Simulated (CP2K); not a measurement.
# CO (carbon monoxide): DFTB2-UFF

What is the vertical ionisation energy of CO (carbon monoxide) at DFTB2-UFF? 

The results are computed with CP2K 2026.2.

8 further runs of the same task are left out: 8 that didn't finish.

**What was measured.**

From NIST CCCBDB, for the gas: vertical ionisation energy 14.01 eV.

How close the calculation comes is told below.

### Step 1. The system as given

CO has 2 atoms, charge 0, and is taken as a singlet. SMILES: `[C-]#[O+]`. The coordinates come from a PBE0-D4/def2-TZVP relaxation.

Bond lengths: C1–O2 1.123 Å.

### Step 2. The energy at DFTB2-UFF

Input file molecule.xyz:

```xyz
2

C      0.479900    -0.155100     0.247200
O     -0.479900     0.155100    -0.247200
```

Input file qs.inp:

```
&GLOBAL
   PROJECT_NAME qs
   RUN_TYPE ENERGY
   PRINT_LEVEL MEDIUM
&END GLOBAL

&FORCE_EVAL
   METHOD Quickstep
   &DFT
      ! Quickstep
      &QS
         METHOD DFTB
         EPS_DEFAULT 1.0E-10
         &DFTB
            SELF_CONSISTENT T
            DISPERSION T
            &PARAMETER
               PARAM_FILE_PATH DFTB/scc
               PARAM_FILE_NAME scc_parameter
               UFF_FORCE_FIELD uff_table
            &END PARAMETER
         &END DFTB
      &END QS
      ! no periodic images
      &POISSON
         PERIODIC NONE
         POISSON_SOLVER ANALYTIC
      &END POISSON
      ! self-consistent field
      &SCF
         SCF_GUESS ATOMIC
         EPS_SCF 1.0E-06
         MAX_SCF 40
         &OT
            MINIMIZER CG
            PRECONDITIONER FULL_SINGLE_INVERSE
         &END OT
         &OUTER_SCF
            EPS_SCF 1.0E-06
            MAX_SCF 10
         &END OUTER_SCF
      &END SCF
      &PRINT
         &MOMENTS
            PERIODIC F
            REFERENCE COM
            MAX_MOMENT 1
         &END MOMENTS
         &MO_CUBES
            NLUMO 3
            NHOMO -1
            WRITE_CUBE F
         &END MO_CUBES
         &HIRSHFELD OFF
         &END HIRSHFELD
      &END PRINT
   &END DFT
   &SUBSYS
      ! vacuum box
      &CELL
         ABC 11 10.3 10.5
         PERIODIC NONE
      &END CELL
      &TOPOLOGY
         COORD_FILE_NAME molecule.xyz
         COORD_FILE_FORMAT XYZ
         &CENTER_COORDINATES
         &END CENTER_COORDINATES
      &END TOPOLOGY
   &END SUBSYS
&END FORCE_EVAL
```

Run with:

```
$ OMP_NUM_THREADS=1 cp2k.psmp -i qs.inp > qs.out 2>&1
```

Log:

```text
CP2K| version string:                                       CP2K version 2026.2
[...]
 GLOBAL| Method name                                                        CP2K
[...]
 GLOBAL| Run type                                                         ENERGY
[...]
                             - Atoms:                                          2
[...]
                             - Spherical basis functions:                      8
[...]
 Number of electrons:                                                         10
[...]
     1 OT CG       0.80E-01    0.0     0.55860358        -3.9211831955 -3.92E+00
[...]
    20 OT CG       0.74E-01    0.0     0.00000046        -5.0464661412 -2.17E-12
  *** SCF run converged in    20 steps ***
[...]
 TB_DIPOLE| Moment [Debye]          0.02042592      -0.00660150       0.01052154
 TB_DIPOLE| Derivative [a.u.]       0.00000000       0.00000000       0.00000000
 *** WARNING in qs_scf_post_tb.F:608 :: Printing of MO cube files not ***
 *** implemented for TB methods.                                      ***
 ENERGY| Total FORCE_EVAL ( QS ) energy [hartree]             -5.046466141248075
[...]
```

It took 1.4 s on 1 thread of Intel Xeon Platinum 8259CL at 2.50GHz (Skylake/Cascade Lake), shared host; peak memory 0.19 GiB.

### Step 3. The doublet cation, same level

molecule.xyz is that of step 2.

Input file calc.inp:

```
&GLOBAL
  PROJECT_NAME calc
  RUN_TYPE ENERGY
  PRINT_LEVEL MEDIUM
&END GLOBAL
&FORCE_EVAL
  METHOD Quickstep
  &DFT
    CHARGE 1
    MULTIPLICITY 2
    LSD T
    &QS
      METHOD DFTB
      EPS_DEFAULT 1.0E-10
      &DFTB
        SELF_CONSISTENT T
        DISPERSION T
        &PARAMETER
          PARAM_FILE_PATH DFTB/scc
          PARAM_FILE_NAME scc_parameter
          UFF_FORCE_FIELD uff_table
        &END PARAMETER
      &END DFTB
    &END QS
    &POISSON
      PERIODIC NONE
      POISSON_SOLVER ANALYTIC
    &END POISSON
    &SCF
      SCF_GUESS ATOMIC
      EPS_SCF 1.0E-06
      MAX_SCF 40
      &OT ON
        MINIMIZER CG
        PRECONDITIONER FULL_SINGLE_INVERSE
      &END OT
      &OUTER_SCF
        EPS_SCF 1.0E-06
        MAX_SCF 10
      &END OUTER_SCF
    &END SCF
    &PRINT
      &MOMENTS
        PERIODIC F
        REFERENCE COM
        MAX_MOMENT 1
      &END MOMENTS
      &MO_CUBES
        NLUMO 3
        NHOMO -1
        WRITE_CUBE F
      &END MO_CUBES
      &HIRSHFELD OFF
      &END HIRSHFELD
    &END PRINT
  &END DFT
  &SUBSYS
    &CELL
      ABC [angstrom] 11 10.3 10.5
      PERIODIC NONE
    &END CELL
    &TOPOLOGY
      COORD_FILE_NAME molecule.xyz
      COORD_FILE_FORMAT XYZ
      &CENTER_COORDINATES
      &END CENTER_COORDINATES
    &END TOPOLOGY
  &END SUBSYS
&END FORCE_EVAL
```

Run with:

```
$ OMP_NUM_THREADS=1 cp2k.psmp -i calc.inp > calc.out 2>&1
```

Log:

```text
CP2K| version string:                                       CP2K version 2026.2
[...]
 GLOBAL| Method name                                                        CP2K
[...]
 GLOBAL| Run type                                                         ENERGY
[...]
                             - Atoms:                                          2
[...]
                             - Spherical basis functions:                      8
[...]
 Number of electrons:                                                          5
[...]
     1 OT CG       0.80E-01    0.0     0.26453868        -3.4169160861 -3.42E+00
[...]
     7 OT CG       0.36E+00    0.0     0.00000045        -4.5023675687 -1.84E-11
  *** SCF run converged in     7 steps ***
[...]
 TB_DIPOLE| Moment [Debye]          1.62116953      -0.52394956       0.83507628
 TB_DIPOLE| Derivative [a.u.]       0.00000000       0.00000000       0.00000000
 *** WARNING in qs_scf_post_tb.F:608 :: Printing of MO cube files not ***
 *** implemented for TB methods.                                      ***
 ENERGY| Total FORCE_EVAL ( QS ) energy [hartree]             -4.502367568743225
[...]
```

It took 2.3 s on 1 thread of Intel Xeon Platinum 8259CL at 2.50GHz (Skylake/Cascade Lake), shared host; peak memory 0.18 GiB.

### Step 4. Summary of results

Level: DFTB2-UFF.

```
                                             quantity        value
                             singlet CO: total energy  -5.04647 Eh
singlet CO: dipole moment (from atomic charges alone)       0.02 D
                        singlet CO: dispersion energy  5.22 kJ/mol
                         doublet cation: total energy  -4.50237 Eh
                    doublet cation: dispersion energy  5.22 kJ/mol
   vertical ionisation energy (to the doublet cation)    14.806 eV
```

In words: Removing an electron at fixed nuclei costs 14.81 eV (1429 kJ/mol). The measured vertical value is 14.01 eV (NIST CCCBDB): this level is 0.80 eV (6 %) too high.
